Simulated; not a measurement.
System: chalcopyrite CdSnP₂. Method: rVV10 (PAW).

Run with plane-wave cutoff 520 eV, 8×8×8 k mesh, Fermi–Dirac smearing 0.01 eV, scalar-relativistic PAW data made under PBE.

Cell (relaxed at this level):

```
CdSnP2
1.0
   -3.00012     3.00012     5.88380
    3.00012    -3.00012     5.88380
    3.00012     3.00012    -5.88380
Cd Sn P
2 2 4
Cartesian
  0.00000   0.00000   0.00000
  0.00000   3.00012   2.94190
  0.00000   0.00000   5.88380
  3.00012   0.00000   2.94190
  1.46702   1.50006   7.35476
  1.50006  -1.46702   4.41285
  1.53311   1.50006   1.47095
  1.50006   4.46714  -1.47095
```

Q: Estimate the bulk modulus, band gap and pressure derivative B′ of the bulk modulus that the calculation returns.

A: 
- bulk modulus = 56.5 GPa
- band gap = 0.05 eV
- pressure derivative B′ of the bulk modulus = 4.9

Measured, for comparison: band gap 1.17 eV (temperature not stated, not corrected to a static lattice, direct or pseudo-direct at Γ; as tabulated in Ghosh et al. (2024), arXiv:2401.16805).

Note: the relaxation could not lower the start's symmetry, so the cell can be a saddle point above a distorted one; the bulk modulus comes from volumes at which shape and atoms were relaxed.

Spin–orbit coupling is not included; it can close the smallest gap of 0.05 eV.

The computed numbers hold no vibrational or temperature effects.

Cost on a shared machine: around 50 core-minutes (rough).
